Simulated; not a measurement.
# CHB (singlet): PBE, r2SCAN, PBE0, B3LYP, wB97M-V, B2PLYP, RKS PBE0 over vertical spin and charge gaps and displaced geometries, cc-pVTZ, part 2 of 3

Gaussian basis; cc-pVTZ, all electrons in the functionals, frozen cores in the correlation of double hybrids and RPA. The steps go on from the part before.

### Step 13. PBE0, displaced geometry v2

in.yaml

```yaml
crystal:
  periodic: [false, false, false]
  atoms:
    - {symbol: B, position_ang: [0.084376, 0.005225, 0.090671]}
    - {symbol: C, position_ang: [-0.080498, 0.013599, -1.361892]}
    - {symbol: H, position_ang: [-0.003878, -0.018825, 1.271221]}
basis:
  gaussian: {orbitals: cc-pVTZ}
magnetization: {spin_polarized: true, initial_magnetization: 0}
hamiltonian: {xc: {name: PBE0}}
output: {orbitals: {seedname: orbitals}}
```

Started as:

```sh
$ dft run in.yaml --threads 1 --pin off --events-out ev --progress --plain --max-ram 2393MiB
```

What it wrote, shortened:

```text
Functional definition: PBE0
  name "PBE0"
  cite "Adamo & Barone, J. Chem. Phys. 110, 6158 (1999) doi:10.1063/1.478522"
  cite "Perdew, Burke & Ernzerhof, Phys. Rev. Lett. 77, 3865 (1996) doi:10.1103/PhysRevLett.77.3865"
  parent pbe
[...]
445 factors; their error is unknown
[...]
mean field -1721.01872377 eV, -63.2462715501 hartree, gradient 9.7e-6 eV, S^2 1.009280; 10 other end points of the search recorded, 0 dependent functions left out
reference -1721.01874597 eV, -63.2462723658 hartree; 6, 6 occupied and 68, 68 virtual orbitals, 445 factors
Total energy: -1721.01874597 eV, -63.2462723658 hartree
```

It took 12 s on 1 thread of Arm Neoverse V2, shared host.

From the report: ⟨S²⟩ of the determinant 1.009 (pure singlet: 0.00). The determinant of PBE0 (⟨S²⟩ 1.01) is far from a pure spin state, so its energy mixes those of several spin states; that is harmless only where they are near-degenerate.

From charge 0, singlet: +0.2 kcal/mol.

### Step 14. B3LYP, charge 0, singlet

in.yaml

```yaml
crystal:
  periodic: [false, false, false]
  atoms:
    - {symbol: B, position_ang: [0.000000, 0.000000, 0.095674]}
    - {symbol: C, position_ang: [0.000000, 0.000000, -1.368483]}
    - {symbol: H, position_ang: [0.000000, 0.000000, 1.272810]}
basis:
  gaussian: {orbitals: cc-pVTZ}
magnetization: {spin_polarized: true, initial_magnetization: 0}
hamiltonian: {xc: {name: B3LYP}}
```

Launched as before.

What it wrote, shortened:

```text
Functional definition: B3LYP
  name "B3LYP"
  cite "Stephens, Devlin, Chabalowski & Frisch, J. Phys. Chem. 98, 11623 (1994) doi:10.1021/j100096a001"
  cite "Becke, Phys. Rev. A 38, 3098 (1988) doi:10.1103/PhysRevA.38.3098"
  cite "Lee, Yang & Parr, Phys. Rev. B 37, 785 (1988) doi:10.1103/PhysRevB.37.785"
  cite "Vosko, Wilk & Nusair, Can. J. Phys. 58, 1200 (1980) doi:10.1139/p80-159"
[...]
436 factors; their error is unknown
[...]
mean field -1723.71837396 eV, -63.3454818648 hartree, gradient 3.1e-5 eV, S^2 1.003786; 5 other end points of the search recorded, 0 dependent functions left out
reference -1723.71855592 eV, -63.3454885515 hartree; 6, 6 occupied and 68, 68 virtual orbitals, 436 factors
Total energy: -1723.71855592 eV, -63.3454885515 hartree
```

It took 2.9 s on 1 thread of Arm Neoverse V2, shared host.

From the report: ⟨S²⟩ of the determinant 1.004 (pure singlet: 0.00). The determinant of B3LYP (⟨S²⟩ 1.00) is far from a pure spin state, so its energy mixes those of several spin states; that is harmless only where they are near-degenerate.

### Step 15. B3LYP, charge 1, doublet

Changes to in.yaml since step 14:

```diff
@@ -8,3 +8,4 @@
   gaussian: {orbitals: cc-pVTZ}
-magnetization: {spin_polarized: true, initial_magnetization: 0}
+total_charge: 1
+magnetization: {spin_polarized: true, initial_magnetization: 1}
 hamiltonian: {xc: {name: B3LYP}}
```

Launched as before.

What it wrote, shortened:

```text
Functional definition: B3LYP
  name "B3LYP"
  cite "Stephens, Devlin, Chabalowski & Frisch, J. Phys. Chem. 98, 11623 (1994) doi:10.1021/j100096a001"
  cite "Becke, Phys. Rev. A 38, 3098 (1988) doi:10.1103/PhysRevA.38.3098"
  cite "Lee, Yang & Parr, Phys. Rev. B 37, 785 (1988) doi:10.1103/PhysRevB.37.785"
  cite "Vosko, Wilk & Nusair, Can. J. Phys. 58, 1200 (1980) doi:10.1139/p80-159"
[...]
436 factors; their error is unknown
[...]
mean field -1713.41025277 eV, -62.9666653982 hartree, gradient 1.4e-5 eV, S^2 1.563098; 7 other end points of the search recorded, 0 dependent functions left out
reference -1713.41043047 eV, -62.9666719284 hartree; 6, 5 occupied and 68, 69 virtual orbitals, 436 factors
Total energy: -1713.41043047 eV, -62.9666719284 hartree
```

Wall time 2.8 s (1 thread of Arm Neoverse V2, shared host).

From the report: ⟨S²⟩ of the determinant 1.563 (pure doublet: 0.75). The determinant of B3LYP (⟨S²⟩ 1.56) is far from a pure spin state, so its energy mixes those of several spin states; that is harmless only where they are near-degenerate.

From charge 0, singlet: +237.7 kcal/mol.

### Step 16. B3LYP, displaced geometry v1

in.yaml

```yaml
crystal:
  periodic: [false, false, false]
  atoms:
    - {symbol: B, position_ang: [-0.015433, -0.009008, 0.117313]}
    - {symbol: C, position_ang: [-0.016266, -0.025151, -1.357997]}
    - {symbol: H, position_ang: [0.031698, 0.034159, 1.240683]}
basis:
  gaussian: {orbitals: cc-pVTZ}
magnetization: {spin_polarized: true, initial_magnetization: 0}
hamiltonian: {xc: {name: B3LYP}}
```

Same command.

What it wrote, shortened:

```text
Functional definition: B3LYP
  name "B3LYP"
  cite "Stephens, Devlin, Chabalowski & Frisch, J. Phys. Chem. 98, 11623 (1994) doi:10.1021/j100096a001"
  cite "Becke, Phys. Rev. A 38, 3098 (1988) doi:10.1103/PhysRevA.38.3098"
  cite "Lee, Yang & Parr, Phys. Rev. B 37, 785 (1988) doi:10.1103/PhysRevB.37.785"
  cite "Vosko, Wilk & Nusair, Can. J. Phys. 58, 1200 (1980) doi:10.1139/p80-159"
[...]
436 factors; their error is unknown
[...]
mean field -1723.67838355 eV, -63.3440122444 hartree, gradient 6.2e-6 eV, S^2 1.003975; 11 other end points of the search recorded, 0 dependent functions left out
reference -1723.67856517 eV, -63.3440189188 hartree; 6, 6 occupied and 68, 68 virtual orbitals, 436 factors
Total energy: -1723.67856517 eV, -63.3440189188 hartree
```

Run time: 8.5 s. Hardware: 1 thread of Arm Neoverse V2, shared host.

From the report: ⟨S²⟩ of the determinant 1.004 (pure singlet: 0.00). The determinant of B3LYP (⟨S²⟩ 1.00) is far from a pure spin state, so its energy mixes those of several spin states; that is harmless only where they are near-degenerate.

From charge 0, singlet: +0.9 kcal/mol.

### Step 17. B3LYP, displaced geometry v2

in.yaml

```yaml
crystal:
  periodic: [false, false, false]
  atoms:
    - {symbol: B, position_ang: [0.084376, 0.005225, 0.090671]}
    - {symbol: C, position_ang: [-0.080498, 0.013599, -1.361892]}
    - {symbol: H, position_ang: [-0.003878, -0.018825, 1.271221]}
basis:
  gaussian: {orbitals: cc-pVTZ}
magnetization: {spin_polarized: true, initial_magnetization: 0}
hamiltonian: {xc: {name: B3LYP}}
```

Launched as before.

What it wrote, shortened:

```text
Functional definition: B3LYP
  name "B3LYP"
  cite "Stephens, Devlin, Chabalowski & Frisch, J. Phys. Chem. 98, 11623 (1994) doi:10.1021/j100096a001"
  cite "Becke, Phys. Rev. A 38, 3098 (1988) doi:10.1103/PhysRevA.38.3098"
  cite "Lee, Yang & Parr, Phys. Rev. B 37, 785 (1988) doi:10.1103/PhysRevB.37.785"
  cite "Vosko, Wilk & Nusair, Can. J. Phys. 58, 1200 (1980) doi:10.1139/p80-159"
[...]
436 factors; their error is unknown
[...]
mean field -1723.70704887 eV, -63.3450656753 hartree, gradient 1.9e-6 eV, S^2 1.006435; 9 other end points of the search recorded, 0 dependent functions left out
reference -1723.70723065 eV, -63.3450723558 hartree; 6, 6 occupied and 68, 68 virtual orbitals, 436 factors
Total energy: -1723.70723065 eV, -63.3450723558 hartree
```

It took 13 s on 1 thread of Arm Neoverse V2, shared host.

From the report: ⟨S²⟩ of the determinant 1.006 (pure singlet: 0.00). The determinant of B3LYP (⟨S²⟩ 1.01) is far from a pure spin state, so its energy mixes those of several spin states; that is harmless only where they are near-degenerate.

From charge 0, singlet: +0.3 kcal/mol.

### Step 18. wB97M-V, charge 0, singlet

in.yaml

```yaml
crystal:
  periodic: [false, false, false]
  atoms:
    - {symbol: B, position_ang: [0.000000, 0.000000, 0.095674]}
    - {symbol: C, position_ang: [0.000000, 0.000000, -1.368483]}
    - {symbol: H, position_ang: [0.000000, 0.000000, 1.272810]}
basis:
  gaussian: {orbitals: cc-pVTZ}
magnetization: {spin_polarized: true, initial_magnetization: 0}
hamiltonian: {xc: {name: wB97M-V}}
output: {orbitals: {seedname: orbitals}}
```

The command is unchanged.

What it wrote, shortened:

```text
Functional definition: wB97M-V
  name "wB97M-V"
  cite "Mardirossian & Head-Gordon, J. Chem. Phys. 144, 214110 (2016) doi:10.1063/1.4952647"
  cite "Becke, J. Chem. Phys. 107, 8554 (1997) doi:10.1063/1.475007"
  cite "Vydrov & Van Voorhis, J. Chem. Phys. 133, 244103 (2010) doi:10.1063/1.3521275"
  # Of w^i u^j: cxij and so on, Table III.
[...]
  gx(w, u) = 1 - cx + cx01*u + cx10*w
[...]
      + integral(e_c_pw_mod_opposite_spin*gos(b97_w_opposite, b97_u_opposite)) + vv10(b, c)
436 factors; their error is unknown
99 factors; integrals over basis functions are off by at most 9.4e-5 eV
[...]
mean field -1722.58635692 eV, -63.3038810058 hartree, gradient 1.0e-5 eV, S^2 1.001558; 7 other end points of the search recorded, 0 dependent functions left out
reference -1722.58639042 eV, -63.3038822371 hartree; 6, 6 occupied and 68, 68 virtual orbitals, 436 factors
Total energy: -1722.58639042 eV, -63.3038822371 hartree
```

It took 12 s on 1 thread of Arm Neoverse V2, shared host.

From the report: ⟨S²⟩ of the determinant 1.002 (pure singlet: 0.00). The determinant of wB97M-V (⟨S²⟩ 1.00) is far from a pure spin state, so its energy mixes those of several spin states; that is harmless only where they are near-degenerate.

### Step 19. wB97M-V, charge 1, doublet

Changes to in.yaml since step 18:

```diff
@@ -8,4 +8,5 @@
   gaussian: {orbitals: cc-pVTZ}
-magnetization: {spin_polarized: true, initial_magnetization: 0}
+total_charge: 1
+magnetization: {spin_polarized: true, initial_magnetization: 1}
 hamiltonian: {xc: {name: wB97M-V}}
-output: {orbitals: {seedname: orbitals}}
+output: {forces: true, orbitals: {seedname: orbitals}}
```

Launched as before.

What it wrote:

```text
Functional definition: wB97M-V
  name "wB97M-V"
  cite "Mardirossian & Head-Gordon, J. Chem. Phys. 144, 214110 (2016) doi:10.1063/1.4952647"
  cite "Becke, J. Chem. Phys. 107, 8554 (1997) doi:10.1063/1.475007"
  cite "Vydrov & Van Voorhis, J. Chem. Phys. 133, 244103 (2010) doi:10.1063/1.3521275"
  # Of w^i u^j: cxij and so on, Table III.
  parameter omega = 0.3/bohr
  parameter cx = 0.15
  parameter cx01 = 1.007
  parameter cx10 = 0.259
  parameter css00 = 0.443
  parameter css04 = -1.437
  parameter css10 = -4.535
  parameter css20 = -3.390
  parameter css43 = 4.278
  parameter cos00 = 1.000
  parameter cos10 = 1.358
  parameter cos20 = 2.924
  parameter cos21 = -8.812
  parameter cos60 = -1.390
  parameter cos61 = 9.142
  parameter b = 6.0
  parameter c = 0.01
  gx(w, u) = 1 - cx + cx01*u + cx10*w
  gss(w, u) = css00 + css04*u^4 + css10*w + css20*w^2 + css43*w^4*u^3
  gos(w, u) = cos00 + cos10*w + (cos20 + cos21*u)*w^2 + (cos60 + cos61*u)*w^6
  exchange = spin_sum(e_x_unif_sr(omega)*gx(b97_w, b97_u_x)) + cx*exact_x_sr(omega) + exact_x_lr(omega)
  correlation = spin_sum(e_c_pw_mod_same_spin*gss(b97_w, b97_u_same))
      + integral(e_c_pw_mod_opposite_spin*gos(b97_w_opposite, b97_u_opposite)) + vv10(b, c)
436 factors; their error is unknown
99 factors; integrals over basis functions are off by at most 9.4e-5 eV
mean field evaluation 1: about -1711.2491 eV, gradient 1.3e1 eV
mean field evaluation 2: about -1711.9761 eV, gradient 5.5e0 eV
mean field evaluation 4: about -1712.1231 eV, gradient 2.4e-1 eV
mean field evaluation 8: about -1712.1108 eV, gradient 7.9e-3 eV
mean field evaluation 16: about -1712.1956 eV, gradient 8.0e-1 eV
mean field evaluation 32: about -1712.1233 eV, gradient 2.0e-1 eV
mean field evaluation 64: about -1711.9884 eV, gradient 5.4e-2 eV
mean field -1712.34628797 eV, -62.9275654130 hartree, gradient 1.3e-5 eV, S^2 1.423933; 8 other end points of the search recorded, 0 dependent functions left out
the calculation of the forces begins
reference -1712.34632110 eV, -62.9275666303 hartree; 6, 5 occupied and 68, 69 virtual orbitals, 436 factors
WARN: the results are in doubt because the forces break the atoms' symmetry
Total energy: -1712.34632110 eV, -62.9275666303 hartree
Atom 0 at     0.000000     0.000000     0.095674 Å, force    -0.000000     0.024811     2.137667 eV/Å
Atom 1 at     0.000000     0.000000    -1.368483 Å, force    -0.000000    -0.011058    -1.880240 eV/Å
Atom 2 at     0.000000     0.000000     1.272810 Å, force     0.000000    -0.013753    -0.257427 eV/Å
Dipole moment:    -0.000000     0.005091     0.408162 e Å
In doubt: the forces break the atoms' symmetry
```

Run time: 15 s. Hardware: 1 thread of Arm Neoverse V2, shared host.

From the report: ⟨S²⟩ of the determinant 1.424 (pure doublet: 0.75). The determinant of wB97M-V (⟨S²⟩ 1.42) is far from a pure spin state, so its energy mixes those of several spin states; that is harmless only where they are near-degenerate. Mind the lines of doubt at the end of the log.

From charge 0, singlet: +236.1 kcal/mol.

### Step 20. wB97M-V, displaced geometry v1

in.yaml

```yaml
crystal:
  periodic: [false, false, false]
  atoms:
    - {symbol: B, position_ang: [-0.015433, -0.009008, 0.117313]}
    - {symbol: C, position_ang: [-0.016266, -0.025151, -1.357997]}
    - {symbol: H, position_ang: [0.031698, 0.034159, 1.240683]}
basis:
  gaussian: {orbitals: cc-pVTZ}
magnetization: {spin_polarized: true, initial_magnetization: 0}
hamiltonian: {xc: {name: wB97M-V}}
output: {forces: true, orbitals: {seedname: orbitals}}
```

Same command.

What it wrote:

```text
Functional definition: wB97M-V
  name "wB97M-V"
  cite "Mardirossian & Head-Gordon, J. Chem. Phys. 144, 214110 (2016) doi:10.1063/1.4952647"
  cite "Becke, J. Chem. Phys. 107, 8554 (1997) doi:10.1063/1.475007"
  cite "Vydrov & Van Voorhis, J. Chem. Phys. 133, 244103 (2010) doi:10.1063/1.3521275"
  # Of w^i u^j: cxij and so on, Table III.
  parameter omega = 0.3/bohr
  parameter cx = 0.15
  parameter cx01 = 1.007
  parameter cx10 = 0.259
  parameter css00 = 0.443
  parameter css04 = -1.437
  parameter css10 = -4.535
  parameter css20 = -3.390
  parameter css43 = 4.278
  parameter cos00 = 1.000
  parameter cos10 = 1.358
  parameter cos20 = 2.924
  parameter cos21 = -8.812
  parameter cos60 = -1.390
  parameter cos61 = 9.142
  parameter b = 6.0
  parameter c = 0.01
  gx(w, u) = 1 - cx + cx01*u + cx10*w
  gss(w, u) = css00 + css04*u^4 + css10*w + css20*w^2 + css43*w^4*u^3
  gos(w, u) = cos00 + cos10*w + (cos20 + cos21*u)*w^2 + (cos60 + cos61*u)*w^6
  exchange = spin_sum(e_x_unif_sr(omega)*gx(b97_w, b97_u_x)) + cx*exact_x_sr(omega) + exact_x_lr(omega)
  correlation = spin_sum(e_c_pw_mod_same_spin*gss(b97_w, b97_u_same))
      + integral(e_c_pw_mod_opposite_spin*gos(b97_w_opposite, b97_u_opposite)) + vv10(b, c)
436 factors; their error is unknown
99 factors; integrals over basis functions are off by at most 8.5e-5 eV
mean field evaluation 1: about -1720.9752 eV, gradient 1.2e1 eV
mean field evaluation 2: about -1721.4587 eV, gradient 9.8e0 eV
mean field evaluation 4: about -1721.9862 eV, gradient 4.0e-1 eV
mean field evaluation 8: about -1721.9787 eV, gradient 1.8e-1 eV
mean field evaluation 16: about -1721.9788 eV, gradient 1.5e-4 eV
mean field evaluation 32: about -1722.5480 eV, gradient 1.5e-4 eV
mean field evaluation 64: about -1722.2211 eV, gradient 8.5e-1 eV
mean field evaluation 96: about -1722.5480 eV, gradient 1.2e-4 eV
mean field -1722.54798329 eV, -63.3024708011 hartree, gradient 1.0e-8 eV, S^2 1.001607; 14 other end points of the search recorded, 0 dependent functions left out
the calculation of the forces begins
reference -1722.54801683 eV, -63.3024720334 hartree; 6, 6 occupied and 68, 68 virtual orbitals, 436 factors
Total energy: -1722.54801683 eV, -63.3024720334 hartree
Atom 0 at    -0.015433    -0.009008     0.117313 Å, force     0.015338    -0.015643    -2.444220 eV/Å
Atom 1 at    -0.016266    -0.025151    -1.357997 Å, force    -0.030204    -0.008173     1.124557 eV/Å
Atom 2 at     0.031698     0.034159     1.240683 Å, force     0.014866     0.023816     1.319663 eV/Å
Dipole moment:    -0.003016     0.004351     0.601237 e Å
```

Run time: 80 s. Hardware: 1 thread of Arm Neoverse V2, shared host.

From the report: ⟨S²⟩ of the determinant 1.002 (pure singlet: 0.00). The determinant of wB97M-V (⟨S²⟩ 1.00) is far from a pure spin state, so its energy mixes those of several spin states; that is harmless only where they are near-degenerate.

From charge 0, singlet: +0.9 kcal/mol.

### Step 21. wB97M-V, displaced geometry v2

in.yaml

```yaml
crystal:
  periodic: [false, false, false]
  atoms:
    - {symbol: B, position_ang: [0.084376, 0.005225, 0.090671]}
    - {symbol: C, position_ang: [-0.080498, 0.013599, -1.361892]}
    - {symbol: H, position_ang: [-0.003878, -0.018825, 1.271221]}
basis:
  gaussian: {orbitals: cc-pVTZ}
magnetization: {spin_polarized: true, initial_magnetization: 0}
hamiltonian: {xc: {name: wB97M-V}}
output: {orbitals: {seedname: orbitals}}
```

Same command.

What it wrote, shortened:

```text
Functional definition: wB97M-V
  name "wB97M-V"
  cite "Mardirossian & Head-Gordon, J. Chem. Phys. 144, 214110 (2016) doi:10.1063/1.4952647"
  cite "Becke, J. Chem. Phys. 107, 8554 (1997) doi:10.1063/1.475007"
  cite "Vydrov & Van Voorhis, J. Chem. Phys. 133, 244103 (2010) doi:10.1063/1.3521275"
  # Of w^i u^j: cxij and so on, Table III.
[...]
  gx(w, u) = 1 - cx + cx01*u + cx10*w
[...]
      + integral(e_c_pw_mod_opposite_spin*gos(b97_w_opposite, b97_u_opposite)) + vv10(b, c)
436 factors; their error is unknown
99 factors; integrals over basis functions are off by at most 7.2e-5 eV
[...]
mean field -1722.56687509 eV, -63.3031650620 hartree, gradient 6.2e-6 eV, S^2 1.002391; 15 other end points of the search recorded, 0 dependent functions left out
reference -1722.56690857 eV, -63.3031662920 hartree; 6, 6 occupied and 68, 68 virtual orbitals, 436 factors
Total energy: -1722.56690857 eV, -63.3031662920 hartree
```

It took 41 s on 1 thread of Arm Neoverse V2, shared host.

From the report: ⟨S²⟩ of the determinant 1.002 (pure singlet: 0.00). The determinant of wB97M-V (⟨S²⟩ 1.00) is far from a pure spin state, so its energy mixes those of several spin states; that is harmless only where they are near-degenerate.

From charge 0, singlet: +0.4 kcal/mol.

### Step 22. B2PLYP, charge 0, singlet

in.yaml

```yaml
crystal:
  periodic: [false, false, false]
  atoms:
    - {symbol: B, position_ang: [0.000000, 0.000000, 0.095674]}
    - {symbol: C, position_ang: [0.000000, 0.000000, -1.368483]}
    - {symbol: H, position_ang: [0.000000, 0.000000, 1.272810]}
basis:
  gaussian: {orbitals: cc-pVTZ}
magnetization: {spin_polarized: true, initial_magnetization: 0}
hamiltonian: {xc: {name: B2PLYP}}
correlation: {electrons: outside_noble_gas}
```

Same command.

What it wrote, shortened:

```text
Functional definition: B2PLYP
  name "B2PLYP"
  cite "Grimme, J. Chem. Phys. 124, 034108 (2006) doi:10.1063/1.2148954"
  cite "Becke, Phys. Rev. A 38, 3098 (1988) doi:10.1103/PhysRevA.38.3098"
  cite "Lee, Yang & Parr, Phys. Rev. B 37, 785 (1988) doi:10.1103/PhysRevB.37.785"
[...]
430 factors; integrals over basis functions are off by at most 1.4e-3 eV
[...]
mean field -1720.10144546 eV, -63.2125621942 hartree, gradient 3.7e-6 eV, S^2 1.005904; 7 other end points of the search recorded, 0 dependent functions left out
2 core orbitals not correlated: weight in the atoms' cores, before any rotation towards them, 1.000 or more for the frozen orbitals, at most 0.000 for the correlated occupied ones
reference -1720.10156033 eV, -63.2125664155 hartree; 4, 4 occupied and 68, 68 virtual orbitals, 430 factors
second order -6.20474961 eV of doubles, -0.00000000 eV of singles
Total energy: -1721.77684273 eV, -63.2741319080 hartree
```

Run time: 3.1 s. Hardware: 1 thread of Arm Neoverse V2, shared host.

From the report: ⟨S²⟩ of the determinant 1.006 (pure singlet: 0.00). The determinant of B2PLYP (⟨S²⟩ 1.01) is far from a pure spin state, so its energy mixes those of several spin states; that is harmless only where they are near-degenerate.

### Step 23. B2PLYP, charge 1, doublet

Changes to in.yaml since step 22:

```diff
@@ -8,3 +8,4 @@
   gaussian: {orbitals: cc-pVTZ}
-magnetization: {spin_polarized: true, initial_magnetization: 0}
+total_charge: 1
+magnetization: {spin_polarized: true, initial_magnetization: 1}
 hamiltonian: {xc: {name: B2PLYP}}
```

Same command.

What it wrote, shortened:

```text
Functional definition: B2PLYP
  name "B2PLYP"
  cite "Grimme, J. Chem. Phys. 124, 034108 (2006) doi:10.1063/1.2148954"
  cite "Becke, Phys. Rev. A 38, 3098 (1988) doi:10.1103/PhysRevA.38.3098"
  cite "Lee, Yang & Parr, Phys. Rev. B 37, 785 (1988) doi:10.1103/PhysRevB.37.785"
[...]
430 factors; integrals over basis functions are off by at most 1.4e-3 eV
[...]
mean field -1710.36997679 eV, -62.8549373167 hartree, gradient 2.7e-6 eV, S^2 1.562512; 8 other end points of the search recorded, 0 dependent functions left out
2 core orbitals not correlated: weight in the atoms' cores, before any rotation towards them, 1.000 or more for the frozen orbitals, at most 0.000 for the correlated occupied ones
reference -1710.37008896 eV, -62.8549414387 hartree; 4, 3 occupied and 68, 69 virtual orbitals, 430 factors
second order -4.52545521 eV of doubles, -0.00000000 eV of singles
Total energy: -1711.59196186 eV, -62.8998444398 hartree
```

It took 3.7 s on 1 thread of Arm Neoverse V2, shared host.

From the report: ⟨S²⟩ of the determinant 1.563 (pure doublet: 0.75). The determinant of B2PLYP (⟨S²⟩ 1.56) is far from a pure spin state, so its energy mixes those of several spin states; that is harmless only where they are near-degenerate.

From charge 0, singlet: +234.9 kcal/mol.

(Part 2 of 3 ends here.)
